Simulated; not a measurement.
# C₄H₅NO: single points with varied inputs, part 2 of 2

Gaussian basis; the settings change from run to run. Earlier steps stand in the parts before.

### 9 r2SCAN50/def2-SVP

Set apart from the defaults: coordinates scaled by 1.05, a point charge of -1.00 e beside it.

in.yaml

```yaml
crystal:
  periodic: [false, false, false]
  atoms:
    - {symbol: N, position_ang: [-1.281935, -1.884450, -2.118011]}
    - {symbol: C, position_ang: [-0.441056, -1.429523, -1.381932]}
    - {symbol: C, position_ang: [0.598064, -0.839846, -0.431951]}
    - {symbol: C, position_ang: [-0.080564, 0.005997, 0.724488]}
    - {symbol: C, position_ang: [-0.264979, 1.517931, 0.594125]}
    - {symbol: O, position_ang: [0.824057, 0.938051, 1.435030]}
    - {symbol: H, position_ang: [1.216525, -1.696787, 0.019009]}
    - {symbol: H, position_ang: [1.318750, -0.171488, -1.024717]}
    - {symbol: H, position_ang: [-0.798699, -0.576676, 1.395666]}
    - {symbol: H, position_ang: [0.081277, 2.041792, -0.359315]}
    - {symbol: H, position_ang: [-1.102874, 2.035253, 1.169237]}
basis:
  gaussian: {orbitals: def2-SVP, point_charges: [{charge: -1.00, position_ang: [4.806, -0.365, -0.830]}]}
hamiltonian: {xc: {name: r2SCAN50}}
output: {forces: true}
```

The run is started by

```
$ dft run in.yaml --threads 2 --pin off --events-out ev --progress --plain --max-ram 32768MiB --backend cpu
```

What it wrote:

```text
Functional definition: r2SCAN50
  name "r2SCAN50"
  cite "Bursch, Neugebauer, Ehlert & Grimme, J. Chem. Phys. 156, 134105 (2022) doi:10.1063/5.0086040"
  cite "Furness, Kaplan, Ning, Perdew & Sun, J. Phys. Chem. Lett. 11, 8208 (2020) doi:10.1021/acs.jpclett.0c02405"
  cite "Furness, Kaplan, Ning, Perdew & Sun, J. Phys. Chem. Lett. 11, 9248 (2020) doi:10.1021/acs.jpclett.0c03077"
  parent r2scan
  parameter a = 0.5
  parameter k0 = 0.174
  parameter k1 = 0.065
  parameter a1 = 4.9479
  exchange = (1 - a)*r2scan_x(k0 = k0, k1 = k1, a1 = a1) + a*exact_x
  correlation = r2scan_c
1119 factors; integrals over basis functions are off by at most 9.7e-4 eV
mean field evaluation 1: about -7747.0618 eV, gradient 4.1e1 eV
mean field evaluation 2: about -7743.5906 eV, gradient 5.9e1 eV
mean field evaluation 4: about -7750.9515 eV, gradient 2.5e0 eV
mean field evaluation 8: about -7751.5844 eV, gradient 4.3e-1 eV
mean field evaluation 16: about -7751.5849 eV, gradient 1.0e-4 eV
mean field -7751.58485839 eV, -284.8654893328 hartree, gradient 4.0e-5 eV, S^2 0.000000; 0 other end points of the search recorded, 0 dependent functions left out
the calculation of the forces begins
reference -7751.58486325 eV, -284.8654895113 hartree; 22, 22 occupied and 87, 87 virtual orbitals, 1119 factors
Total energy: -7751.58486325 eV, -284.8654895113 hartree
Atom 0 at    -1.281935    -1.884450    -2.118011 Å, force     4.987183     2.702144     4.384168 eV/Å
Atom 1 at    -0.441056    -1.429523    -1.381932 Å, force    -3.505352    -1.760317    -2.837842 eV/Å
Atom 2 at     0.598064    -0.839846    -0.431951 Å, force    -0.221623     0.234207     0.088412 eV/Å
Atom 3 at    -0.080564     0.005997     0.724488 Å, force     0.980939     1.862620     0.283270 eV/Å
Atom 4 at    -0.264979     1.517931     0.594125 Å, force     1.344601    -1.822520     0.879007 eV/Å
Atom 5 at     0.824057     0.938051     1.435030 Å, force    -3.610429    -0.702351    -2.707053 eV/Å
Atom 6 at     1.216525    -1.696787     0.019009 Å, force    -0.901885     1.376614    -0.756627 eV/Å
Atom 7 at     1.318750    -0.171488    -1.024717 Å, force    -0.945480    -1.097893     0.929634 eV/Å
Atom 8 at    -0.798699    -0.576676     1.395666 Å, force     1.143559     0.936181    -0.950528 eV/Å
Atom 9 at     0.081277     2.041792    -0.359315 Å, force    -0.419233    -0.864396     1.521424 eV/Å
Atom 10 at    -1.102874     2.035253     1.169237 Å, force     1.319003    -0.832898    -0.797041 eV/Å
Dipole moment:     0.435382     0.295288     0.234439 e Å
```

It took 8 s on 2 threads, shared host.

Largest force 7.169 eV/Å, dipole 2.77 D.

### 10 r2SCAN0/def2-SVP

Set apart from the defaults: D3(BJ) dispersion, high accuracy.

in.yaml

```yaml
crystal:
  periodic: [false, false, false]
  atoms:
    - {symbol: N, position_ang: [-1.220891, -1.794714, -2.017153]}
    - {symbol: C, position_ang: [-0.420053, -1.361451, -1.316126]}
    - {symbol: C, position_ang: [0.569584, -0.799854, -0.411382]}
    - {symbol: C, position_ang: [-0.076728, 0.005711, 0.689989]}
    - {symbol: C, position_ang: [-0.252361, 1.445649, 0.565833]}
    - {symbol: O, position_ang: [0.784816, 0.893382, 1.366695]}
    - {symbol: H, position_ang: [1.158595, -1.615988, 0.018104]}
    - {symbol: H, position_ang: [1.255952, -0.163322, -0.975921]}
    - {symbol: H, position_ang: [-0.760666, -0.549215, 1.329206]}
    - {symbol: H, position_ang: [0.077407, 1.944564, -0.342205]}
    - {symbol: H, position_ang: [-1.050357, 1.938336, 1.113559]}
basis:
  gaussian: {orbitals: def2-SVP}
hamiltonian: {xc: {name: r2SCAN0}, dispersion: d3bj}
accuracy: high
output: {forces: true}
```

The command is unchanged.

What it wrote:

```text
Warning: the engine holds no damping parameters fitted to this dispersion correction and functional, so the run takes those fitted to r2scan0 beside the three-body term, which d3bj leaves out (hamiltonian.dispersion, under Limitations)
Functional definition: r2SCAN0
  name "r2SCAN0"
  cite "Bursch, Neugebauer, Ehlert & Grimme, J. Chem. Phys. 156, 134105 (2022) doi:10.1063/5.0086040"
  cite "Furness, Kaplan, Ning, Perdew & Sun, J. Phys. Chem. Lett. 11, 8208 (2020) doi:10.1021/acs.jpclett.0c02405"
  cite "Furness, Kaplan, Ning, Perdew & Sun, J. Phys. Chem. Lett. 11, 9248 (2020) doi:10.1021/acs.jpclett.0c03077"
  parent r2scan
  parameter a = 0.25
  parameter k0 = 0.174
  parameter k1 = 0.065
  parameter a1 = 4.9479
  exchange = (1 - a)*r2scan_x(k0 = k0, k1 = k1, a1 = a1) + a*exact_x
  correlation = r2scan_c
2642 factors; integrals over basis functions are off by at most 3.5e-9 eV
mean field evaluation 1: about -7748.4272 eV, gradient 4.5e1 eV
mean field evaluation 2: about -7745.8141 eV, gradient 5.8e1 eV
mean field evaluation 4: about -7752.9096 eV, gradient 2.3e0 eV
mean field evaluation 8: about -7753.2823 eV, gradient 4.9e-1 eV
mean field evaluation 16: about -7753.2827 eV, gradient 1.5e-4 eV
mean field -7753.28273960 eV, -284.9278853165 hartree, gradient 4.4e-8 eV, S^2 0.000000; 0 other end points of the search recorded, 0 dependent functions left out
the calculation of the forces begins
reference -7753.28274012 eV, -284.9278853356 hartree; 22, 22 occupied and 87, 87 virtual orbitals, 2642 factors
Total energy: -7753.35105279 eV, -284.9303957798 hartree
Atom 0 at    -1.220891    -1.794714    -2.017153 Å, force    -0.270760    -0.139363    -0.232434 eV/Å
Atom 1 at    -0.420053    -1.361451    -1.316126 Å, force     0.254665     0.092845     0.184830 eV/Å
Atom 2 at     0.569584    -0.799854    -0.411382 Å, force    -0.165044     0.068263     0.036251 eV/Å
Atom 3 at    -0.076728     0.005711     0.689989 Å, force     0.321588     0.281157     0.081476 eV/Å
Atom 4 at    -0.252361     1.445649     0.565833 Å, force     0.338476    -0.262805     0.251627 eV/Å
Atom 5 at     0.784816     0.893382     1.366695 Å, force    -0.433814    -0.098793    -0.372722 eV/Å
Atom 6 at     1.158595    -1.615988     0.018104 Å, force     0.076978    -0.082023     0.050262 eV/Å
Atom 7 at     1.255952    -0.163322    -0.975921 Å, force     0.093416     0.071616    -0.048849 eV/Å
Atom 8 at    -0.760666    -0.549215     1.329206 Å, force    -0.124799    -0.109354     0.118994 eV/Å
Atom 9 at     0.077407     1.944564    -0.342205 Å, force     0.052017     0.088955    -0.156764 eV/Å
Atom 10 at    -1.050357     1.938336     1.113559 Å, force    -0.142724     0.089502     0.087329 eV/Å
Dipole moment:     0.215093     0.281666     0.254196 e Å
```

It took 17 s on 2 threads, shared host; peak memory 0.55 GiB.

Largest force 0.580 eV/Å, dipole 2.09 D.

### 11 All runs side by side

| level | charge | multiplicity | geometry | functions | energy (eV) | time |
| --- | --- | --- | --- | --- | --- | --- |
| PBE/def2-TZVP | 0 | 1 | relaxed | 216 | -7758.550 | 32 s |
| rPW86-PBE/def2-TZVP | 0 | 1 | relaxed | 216 | -7787.892 | 10 s |
| BCCD(T)/def2-SVP | 0 | 1 | relaxed | 109 | -7741.291 | 11 s |
| r2SCANh/6-31++G** | 0 | 1 | relaxed | 144 | -7760.162 | 11 s |
| CAM-B3LYP/aug-cc-pVTZ | 1 | 2 | relaxed, point charge | 391 | -7751.468 | 56 s |
| PBE0-DH/def2-mTZVPP | 0 | 1 | relaxed | 149 | -7757.840 | 8.5 s |
| r2SCANh/def2-mTZVPP | 1 | 2 | relaxed | 149 | -7751.829 | 60 s |
| r2SCAN50/def2-SVP | 0 | 1 | scaled, point charge | 109 | -7751.585 | 8 s |
| r2SCAN0/def2-SVP | 0 | 1 | relaxed | 109 | -7753.351 | 17 s |

### 12 Outcome

This closing draws on all 2 parts.

| quantity | value |
| --- | --- |
| runs | 9 |
| quickest | r2SCAN50/def2-SVP, 8 s |
| slowest | r2SCANh/def2-mTZVPP, 60 s |
| spread of total energies, same state and geometry | 46.6 eV |
| dipole, same state and geometry | 2.09 to 2.37 D |

Run time spans a factor of 7, from r2SCAN50/def2-SVP to r2SCANh/def2-mTZVPP. The jobs differ in tasks and options as well as level. The totals spread over 47 eV; they can't be compared across methods or bases. At the PBE0-D4/def2-TZVP geometry and in the same state, runs without warnings or point charges leave forces up to 1.60 eV/Å (PBE/def2-TZVP). At that geometry and state the dipole changes by 13 % between the lowest and highest value.

Hardware for the timed runs behind this: 2 threads (processor not recorded), plus one NVIDIA H100 GPU for 2 of the runs. Some GPUs were shared with other jobs. The program was a development build.
